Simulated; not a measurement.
# AlH₃ (singlet): correlated methods under varied settings at scale of all distances = 1.106

What do other methods and options give for AlH₃ (singlet) at this geometry, and how long do they take?

The runs use an electronic-structure code, Gaussian basis; the settings change from run to run.

20 further runs of the same task are left out: 10 for a known fault of the program, 8 that didn't finish, 2 set aside as unsound or not needed.

### Step 1. The geometry

The geometry derives from a PBE0/def2-TZVP stationary point (not a proven minimum). All distances are scaled together.

4 atoms, charge 0, spin multiplicity 1.

Atoms are counted from 1 here; the program's logs count them from 0.

Bond lengths: Al1–H2 1.754 Å, Al1–H3 1.754 Å, Al1–H4 1.754 Å. Angles: H2–Al1–H3 120.0°, H2–Al1–H4 120.0°, H3–Al1–H4 120.0°.

### Step 2. MRCISD+Q(relaxed)(6,4)/STO-3G

Input file in.yaml:

```yaml
crystal:
  periodic: [false, false, false]
  atoms:
    - {symbol: Al, position_ang: [0.000000, 0.000000, 0.000000]}
    - {symbol: H, position_ang: [1.753868, 0.016646, -0.000092]}
    - {symbol: H, position_ang: [-0.891351, 1.510568, -0.003086]}
    - {symbol: H, position_ang: [-0.862518, -1.527215, 0.003178]}
basis:
  gaussian: {orbitals: STO-3G}
correlation: {method: fic_mrcisd_q_relaxed, electrons: all, active_space: {window: {electrons: 6, orbitals: 4}, states: [{multiplicity: 1, weights: [1, 1]}]}}
scf: {lower_state_search: off}
```

Launch:

```bash
$ dft run in.yaml --threads 1 --pin off --events-out ev --progress --plain --max-ram 2393MiB
```

Standard output (excerpt; [...] marks lines left out):

```text
Functional definition: HF
  name "HF"
  cite "Fock, Z. Phys. 61, 126 (1930) doi:10.1007/BF01340294"
  parent pbe
[...]
183 factors; integrals over basis functions are off by at most 2.6e-8 eV
[...]
mean field -6548.28793988 eV, -240.6451432017 hartree, gradient 2.1e-7 eV, S^2 0.000000; 0 other end points of the search recorded, 0 dependent functions left out
reference -6548.28793988 eV, -240.6451432017 hartree; 8, 8 occupied and 4, 4 virtual orbitals, 183 factors
state -6548.10938135 eV, -240.6385812967 hartree
state -6539.78288895 eV, -240.3325883449 hartree
contracted CI cycle   1: correlation 0.00000000 eV, 0.0000000000 hartree, residual 9.81e0 eV
contracted CI cycle   2: correlation -1.92627526 eV, -0.0707893101 hartree, residual 4.94e0 eV
contracted CI cycle   3: correlation -2.18045310 eV, -0.0801301735 hartree, residual 9.26e-1 eV
contracted CI cycle   4: correlation -2.19545260 eV, -0.0806813948 hartree, residual 1.59e-1 eV
contracted CI cycle   5: correlation -2.19598547 eV, -0.0807009776 hartree, residual 6.85e-2 eV
contracted CI cycle   6: correlation -2.19606799 eV, -0.0807040101 hartree, residual 2.73e-2 eV
contracted CI cycle   7: correlation -2.19607582 eV, -0.0807042977 hartree, residual 5.16e-3 eV
contracted CI cycle   8: correlation -2.19607630 eV, -0.0807043154 hartree, residual 1.50e-3 eV
state -6548.10938135 eV, -240.6385812967 hartree; corrected -6550.48200479 eV, -240.7257735997 hartree
contracted CI cycle   1: correlation 0.00000000 eV, 0.0000000000 hartree, residual 9.85e0 eV
contracted CI cycle   2: correlation -2.69556452 eV, -0.0990601688 hartree, residual 3.63e0 eV
contracted CI cycle   3: correlation -2.94409214 eV, -0.1081933906 hartree, residual 9.93e-1 eV
contracted CI cycle   4: correlation -2.96487927 eV, -0.1089573035 hartree, residual 2.57e-1 eV
contracted CI cycle   5: correlation -2.96670222 eV, -0.1090242956 hartree, residual 7.62e-2 eV
contracted CI cycle   6: correlation -2.96684919 eV, -0.1090296968 hartree, residual 3.88e-2 eV
contracted CI cycle   7: correlation -2.96687425 eV, -0.1090306177 hartree, residual 1.11e-2 eV
contracted CI cycle   8: correlation -2.96687684 eV, -0.1090307128 hartree, residual 4.09e-3 eV
contracted CI cycle   9: correlation -2.96687710 eV, -0.1090307223 hartree, residual 1.15e-3 eV
contracted CI cycle  10: correlation -2.96687711 eV, -0.1090307229 hartree, residual 3.84e-4 eV
state -6539.78288895 eV, -240.3325883449 hartree; corrected -6543.14661706 eV, -240.4562030729 hartree
Total energy: -6546.81431092 eV, -240.5909883363 hartree
Checks for a lower state left out: stability, starts, cluster_reference, orbital_swaps, neighbouring_geometries, increment
```

It took 0.45 s on 1 thread of Arm Neoverse V1, shared host.

From the report: 10 determinants; active occupations (of the averaged states) 2.00, 2.00, 1.50, 0.50.

### Step 3. BCCD/cc-pVDZ

Input file in.yaml:

```yaml
crystal:
  periodic: [false, false, false]
  atoms:
    - {symbol: Al, position_ang: [0.000000, 0.000000, 0.000000]}
    - {symbol: H, position_ang: [1.753868, 0.016646, -0.000092]}
    - {symbol: H, position_ang: [-0.891351, 1.510568, -0.003086]}
    - {symbol: H, position_ang: [-0.862518, -1.527215, 0.003178]}
basis:
  gaussian: {orbitals: cc-pVDZ}
magnetization: {spin_polarized: false}
hamiltonian: {xc: {name: PBE0}}
correlation: {method: bccd, electrons: outside_noble_gas}
scf: {lower_state_search: light}
```

Launched as before.

Standard output (excerpt; [...] marks lines left out):

```text
Functional definition: PBE0
  name "PBE0"
  cite "Adamo & Barone, J. Chem. Phys. 110, 6158 (1999) doi:10.1063/1.478522"
  cite "Perdew, Burke & Ernzerhof, Phys. Rev. Lett. 77, 3865 (1996) doi:10.1103/PhysRevLett.77.3865"
  parent pbe
[...]
308 factors; integrals over basis functions are off by at most 1.2e-3 eV
[...]
mean field -6640.99978885 eV, -244.0522408088 hartree, gradient 3.1e-7 eV, S^2 0.000000; 0 other end points of the search recorded, 0 dependent functions left out
5 core orbitals not correlated: weight in the atoms' cores, before any rotation towards them, 1.000 or more for the frozen orbitals, at most 0.000 for the correlated occupied ones
reference -6628.88756157 eV, -243.6071246664 hartree; 3, 3 occupied and 25, 25 virtual orbitals, 308 factors
second order -2.18603553 eV of doubles, -0.09568866 eV of singles
cycle   1  -2.73504653 eV  change   -4.6e-1 eV  update   5.2e-2
[...]
cycle   9  -2.92356221 eV  change    2.6e-6 eV  update   2.2e-6
Total energy: -6631.81112378 eV, -243.7145635960 hartree
```

Run time: 0.66 s. Hardware: 1 thread of Arm Neoverse V1, shared host.

From the report: correlation -2.9236 eV; largest double amplitude 0.06.

### Step 4. CCSDT(Q)/B on UHF/6-31G

in.yaml: that of step 3 with these lines changed.

```diff
@@ -8,6 +8,5 @@
 basis:
-  gaussian: {orbitals: cc-pVDZ}
-magnetization: {spin_polarized: false}
-hamiltonian: {xc: {name: PBE0}}
-correlation: {method: bccd, electrons: outside_noble_gas}
+  gaussian: {orbitals: 6-31G, fitting: {mean_field: def2-universal-jkfit}}
+magnetization: {spin_polarized: true, initial_magnetization: 0}
+correlation: {method: ccsdt_q_b, electrons: outside_noble_gas}
 scf: {lower_state_search: light}
```

Same command.

Standard output (excerpt; [...] marks lines left out):

```text
Functional definition: HF
  name "HF"
  cite "Fock, Z. Phys. 61, 126 (1930) doi:10.1007/BF01340294"
  parent pbe
[...]
182 factors; integrals over basis functions are off by at most 1.2e-1 eV
[...]
mean field -6627.95469453 eV, -243.5728424349 hartree, gradient 2.7e-7 eV, S^2 0.000000; 0 other end points of the search recorded, 0 dependent functions left out
5 core orbitals not correlated: weight in the atoms' cores, before any rotation towards them, 1.000 or more for the frozen orbitals, at most 0.000 for the correlated occupied ones
reference -6627.95469453 eV, -243.5728424349 hartree; 3, 3 occupied and 11, 11 virtual orbitals, 182 factors
second order -1.22107352 eV of doubles, -0.00000000 eV of singles
cycle   1  -1.57611580 eV  change   -3.6e-1 eV  update   5.8e-2
[...]
cycle  11  -1.82191490 eV  change    9.0e-8 eV  update   2.7e-7
perturbative correction -0.00095293 eV, -0.0000350194 hartree
Total energy: -6629.77756236 eV, -243.6398315920 hartree
```

Wall time 1.7 s (1 thread of Arm Neoverse V1, shared host).

From the report: ⟨S²⟩ of the determinant 0.000 (pure singlet: 0.00); correlation -1.8229 eV; T1 0.012; largest double amplitude 0.07.

### Step 5. MRCISD+Q(6,6)/def2-mTZVP

Input file in.yaml:

```yaml
crystal:
  periodic: [false, false, false]
  atoms:
    - {symbol: Al, position_ang: [0.000000, 0.000000, 0.000000]}
    - {symbol: H, position_ang: [1.753868, 0.016646, -0.000092]}
    - {symbol: H, position_ang: [-0.891351, 1.510568, -0.003086]}
    - {symbol: H, position_ang: [-0.862518, -1.527215, 0.003178]}
basis:
  gaussian: {orbitals: def2-mTZVP}
correlation: {method: fic_mrcisd_q, electrons: outside_noble_gas, active_space: {window: {electrons: 6, orbitals: 6}}}
accuracy: high
scf: {lower_state_search: full}
```

The command is unchanged.

Standard output (excerpt; [...] marks lines left out):

```text
Functional definition: HF
  name "HF"
  cite "Fock, Z. Phys. 61, 126 (1930) doi:10.1007/BF01340294"
  parent pbe
[...]
566 factors; integrals over basis functions are off by at most 3.4e-9 eV
[...]
mean field -6628.97644423 eV, -243.6103910439 hartree, gradient 2.8e-8 eV, S^2 0.000000; 0 other end points of the search recorded, 0 dependent functions left out
reference -6628.97644423 eV, -243.6103910439 hartree; 8, 8 occupied and 23, 23 virtual orbitals, 566 factors
state -6630.37056827 eV, -243.6616241575 hartree
contracted CI cycle   1: correlation 0.00000000 eV, 0.0000000000 hartree, residual 5.65e0 eV
contracted CI cycle   2: correlation -0.62518233 eV, -0.0229750268 hartree, residual 1.60e0 eV
contracted CI cycle   3: correlation -0.66429458 eV, -0.0244123755 hartree, residual 3.79e-1 eV
contracted CI cycle   4: correlation -0.66678488 eV, -0.0245038925 hartree, residual 1.23e-1 eV
contracted CI cycle   5: correlation -0.66698736 eV, -0.0245113333 hartree, residual 3.69e-2 eV
contracted CI cycle   6: correlation -0.66700876 eV, -0.0245121200 hartree, residual 1.15e-2 eV
contracted CI cycle   7: correlation -0.66701093 eV, -0.0245121997 hartree, residual 3.44e-3 eV
contracted CI cycle   8: correlation -0.66701113 eV, -0.0245122069 hartree, residual 9.65e-4 eV
contracted CI cycle   9: correlation -0.66701114 eV, -0.0245122073 hartree, residual 2.41e-4 eV
contracted CI cycle  10: correlation -0.66701114 eV, -0.0245122073 hartree, residual 6.62e-5 eV
contracted CI cycle  11: correlation -0.66701114 eV, -0.0245122073 hartree, residual 1.76e-5 eV
state -6630.37056827 eV, -243.6616241575 hartree; corrected -6631.04990706 eV, -243.6865893975 hartree
Total energy: -6631.04990706 eV, -243.6865893975 hartree
```

Run time: 1.1 s. Hardware: 1 thread of Arm Neoverse V1, shared host.

From the report: 208 determinants; active occupations 1.98, 1.96, 1.96, 0.05, 0.02, 0.02.

### Step 6. CCSDT(Q) on RHF/STO-3G

Input file in.yaml:

```yaml
crystal:
  periodic: [false, false, false]
  atoms:
    - {symbol: Al, position_ang: [0.000000, 0.000000, 0.000000]}
    - {symbol: H, position_ang: [1.753868, 0.016646, -0.000092]}
    - {symbol: H, position_ang: [-0.891351, 1.510568, -0.003086]}
    - {symbol: H, position_ang: [-0.862518, -1.527215, 0.003178]}
basis:
  gaussian: {orbitals: STO-3G}
magnetization: {spin_polarized: false}
hamiltonian: {pseudopotentials: {relativity: scalar}}
correlation: {method: ccsdt_q, electrons: valence}
accuracy: high
output: {forces: true}
```

The command is unchanged.

Standard output (excerpt; [...] marks lines left out):

```text
Functional definition: HF
  name "HF"
  cite "Fock, Z. Phys. 61, 126 (1930) doi:10.1007/BF01340294"
  parent pbe
[...]
183 factors; integrals over basis functions are off by at most 8.3e-9 eV
[...]
mean field -6557.38345908 eV, -240.9793973672 hartree, gradient 7.9e-8 eV, S^2 0.000000; 1 other end points of the search recorded, 0 dependent functions left out
5 core orbitals not correlated: weight in the atoms' cores, before any rotation towards them, 1.000 or more for the frozen orbitals, at most 0.000 for the correlated occupied ones
reference -6557.38345908 eV, -240.9793973672 hartree; 3, 3 occupied and 4, 4 virtual orbitals, 183 factors
second order -1.22567048 eV of doubles, -0.00000000 eV of singles
cycle   1  -1.64544797 eV  change   -4.2e-1 eV  update   6.5e-2
[...]
cycle  17  -1.94122839 eV  change  -4.3e-10 eV  update  7.4e-10
perturbative correction -0.00022557 eV, -0.0000082896 hartree
[...]
Total energy: -6559.32491305 eV, -241.0507444844 hartree
Relativity: scalar
Atom 0 at     0.000000     0.000000     0.000000 Å, force    -0.000007    -0.000000     0.000000 eV/Å
Atom 1 at     1.753868     0.016646    -0.000092 Å, force    -3.620442    -0.034363     0.000190 eV/Å
Atom 2 at    -0.891351     1.510568    -0.003086 Å, force     1.839984    -3.118211     0.006370 eV/Å
Atom 3 at    -0.862518    -1.527215     0.003178 Å, force     1.780465     3.152574    -0.006560 eV/Å
Dipole moment:     0.000000     0.000000    -0.000000 e Å
```

Wall time 0.48 s (1 thread of Arm Neoverse V1, shared host).

From the report: correlation -1.9415 eV; T1 0.010; largest double amplitude 0.10.

### Step 7. NEVPT2(4,4)/cc-pVDZ

Input file in.yaml:

```yaml
crystal:
  periodic: [false, false, false]
  atoms:
    - {symbol: Al, position_ang: [0.000000, 0.000000, 0.000000]}
    - {symbol: H, position_ang: [1.753868, 0.016646, -0.000092]}
    - {symbol: H, position_ang: [-0.891351, 1.510568, -0.003086]}
    - {symbol: H, position_ang: [-0.862518, -1.527215, 0.003178]}
basis:
  gaussian: {orbitals: cc-pVDZ}
correlation: {method: sc_nevpt2, electrons: outside_noble_gas, active_space: {window: {electrons: 4, orbitals: 4}, states: [{multiplicity: 1, weights: [1, 1, 1]}], root: 0}}
scf: {lower_state_search: full}
output: {forces: true}
```

Launched as before.

Standard output (excerpt; [...] marks lines left out):

```text
Functional definition: HF
  name "HF"
  cite "Fock, Z. Phys. 61, 126 (1930) doi:10.1007/BF01340294"
  parent pbe
[...]
598 factors; integrals over basis functions are off by at most 1.4e-7 eV
[...]
mean field -6629.05067403 eV, -243.6131189385 hartree, gradient 1.2e-6 eV, S^2 0.000000; 0 other end points of the search recorded, 0 dependent functions left out
reference -6629.05067403 eV, -243.6131189385 hartree; 8, 8 occupied and 25, 25 virtual orbitals, 598 factors
state -6629.38691841 eV, -243.6254756918 hartree
state -6623.88974856 eV, -243.4234584260 hartree
state -6623.62116994 eV, -243.4135883435 hartree
state -6629.38691841 eV, -243.6254756918 hartree; corrected -6631.19664791 eV, -243.6919820242 hartree
state -6623.88974856 eV, -243.4234584260 hartree; corrected -6625.92609680 eV, -243.4982928435 hartree
state -6623.62116994 eV, -243.4135883435 hartree; corrected -6626.08519378 eV, -243.5041395496 hartree
[...]
WARN: the results are in doubt because the forces break the atoms' symmetry
Total energy: -6631.19664791 eV, -243.6919820242 hartree
Atom 0 at     0.000000     0.000000     0.000000 Å, force     0.070831    -0.120052     0.000245 eV/Å
Atom 1 at     1.753868     0.016646    -0.000092 Å, force    -1.734986    -0.030435     0.000120 eV/Å
Atom 2 at    -0.891351     1.510568    -0.003086 Å, force     0.798692    -1.353538     0.002765 eV/Å
Atom 3 at    -0.862518    -1.527215     0.003178 Å, force     0.865463     1.504025    -0.003130 eV/Å
Dipole moment:    -0.003900     0.006611    -0.000014 e Å
In doubt: the forces break the atoms' symmetry
```

Wall time 1.1 s (1 thread of Arm Neoverse V1, shared host).

From the report: 18 determinants; active occupations (of the averaged states) 1.66, 1.62, 0.67, 0.04. The program marks this result as in doubt; its last lines say why.

### Step 8. The runs in one table

Where basis and cores are those of an earlier FCI/cc-pVDZ run (-6631.8989 eV), and the state is the same kind, the miss against it is given. † marks a result that the program doubts.

```csv
level,correlated,functions,energy (eV),from FCI (meV),time
"MRCISD+Q(relaxed)(6,4)/STO-3G (mean of several states)",all,12,-6546.8143,,0.45 s
BCCD/cc-pVDZ (on PBE0 orbitals),outside noble gas,33,-6631.8111,87.8,0.66 s
CCSDT(Q)/B on UHF/6-31G,outside noble gas,19,-6629.7776,,1.7 s
"MRCISD+Q(6,6)/def2-mTZVP",outside noble gas,31,-6631.0499,,1.1 s
CCSDT(Q) on RHF/STO-3G (relativity set),valence,12,-6559.3249,,0.48 s
"NEVPT2(4,4)/cc-pVDZ (lowest root of an average) †",outside noble gas,33,-6631.1966,,1.1 s
```

### Step 9. Outcome

```
quantity                                                           value
    runs                                                               6
quickest  MRCISD+Q(relaxed)(6,4)/STO-3G (mean of several states), 0.45 s
 slowest                                  CCSDT(Q)/B on UHF/6-31G, 1.7 s
```

What this shows: Total energies in different bases, with other cores or another treatment of relativity can't be set against each other. CCSDT(Q)/B on UHF/6-31G took 4 times as long as MRCISD+Q(relaxed)(6,4)/STO-3G (mean of several states); the jobs differ in more than the method. Cores frozen from Kohn-Sham orbitals shift the total energy.
